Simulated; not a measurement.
**Zr, first-principles data**

Zr:
```
CELL_PARAMETERS angstrom
      3.18377     0.00000     0.00000
     -1.59189     2.75723     0.00000
      0.00000     0.00000     5.11859
ATOMIC_POSITIONS crystal
  Zr 0.33333 0.66667 0.25000
  Zr 0.66667 0.33333 0.75000
```

Space group P6_3/mmc (No. 194), hcp (Mg type); conventional cell a = 3.184 Å, b = 3.184 Å, c = 5.119 Å, α = 90.00°, β = 90.00°, γ = 120.00°.

Method: plane-wave PAW PBEsol. Structure relaxed to zero pressure with the same functional. Other levels are named where they apply.

### Cell and energy

Volume per atom: 22.47 Å³
Density: 6.74 g/cm³

### Electronic structure

- Electronic character: metallic (no gap)
- Density of states at the Fermi level: 0.90 states/eV per atom (mean over ±0.08 eV)
- Gap with spin–orbit coupling: none (metallic)

### Mechanics

* **Bulk modulus (Birch–Murnaghan fit)**: 97.6 GPa
* **Pressure derivative B′**: 2.9
* **Elastic constants (relaxed ions, GPa)**: C11 = 135, C12 = 79.3, C13 = 72.7, C33 = 172, C44 = 22.5
* **Mechanical stability**: stable (all eigenvalues of C positive)
* **Hill bulk and shear moduli**: 98.7 and 28.2 GPa
* **Young's modulus**: 77.3 GPa
* **Poisson's ratio**: 0.37
* **Debye temperature from the elastic constants**: 243 K

### Phonons

* **Highest zone-centre frequency**: 20.4 meV
* **Zone-centre stability**: no imaginary mode at Γ

Measured values beside these (the calculation is for a static lattice, so differences also hold thermal and zero-point effects unless the basis says static lattice):

| quantity | measured | PBEsol | basis and source |
|---|---|---|---|
| V (Å³/atom) | 23.18 | 22.47 | static lattice; 0 K; as given in K. Lejaeghere, V. Van Speybroeck, G. Van Oost et al., Critical reviews in solid state and materials sciences (2013), arXiv:1204.2733 |
| B₀ (GPa) | 95.9 | 97.6 | static lattice; 0 K; zero-point energy and finite temperature contributions removed; sources disagree; as given in Vázquez-Parga, Fernández-Martínez, Viñes, J. Chem. Theory Comput. (2023), doi:10.1021/acs.jctc.3c00612 |
| C11 (GPa) | 155 | 135 | 0 K or low temperature; 4 K; as given in Emmanuel Clouet, Physical Review B (2012), arXiv:1210.1082 |
| C12 (GPa) | 67.2 | 79.3 | 0 K or low temperature; 4 K; as given in Emmanuel Clouet, Physical Review B (2012), arXiv:1210.1082 |
| C13 (GPa) | 64.6 | 72.7 | 0 K or low temperature; 4 K; as given in Emmanuel Clouet, Physical Review B (2012), arXiv:1210.1082 |
| C33 (GPa) | 172 | 172 | 0 K or low temperature; 4 K; as given in Emmanuel Clouet, Physical Review B (2012), arXiv:1210.1082 |
| C44 (GPa) | 36.3 | 22.5 | 0 K or low temperature; 4 K; as given in Emmanuel Clouet, Physical Review B (2012), arXiv:1210.1082 |

The cell was relaxed with PBEsol under the symmetry of its start. The run is not spin-polarised. As this level gives no gap, shear constants depend on the k-mesh and smearing (Fermi–Dirac, 0.1 eV here). As this level gives no gap, phonon frequencies hold no LO–TO term and depend on the k-mesh and smearing (Fermi–Dirac, 0.1 eV here). Axis ratios of metals converge slowly with the k-mesh, so a and c are less sure than the volume. Spin–orbit coupling is left out wherever it is not named.

Potentials: the earlier of the program's two PAW sets. The files were generated under PBE; for other functionals the program regenerates the frozen cores, and for LDA and PBEsol the local potential too.
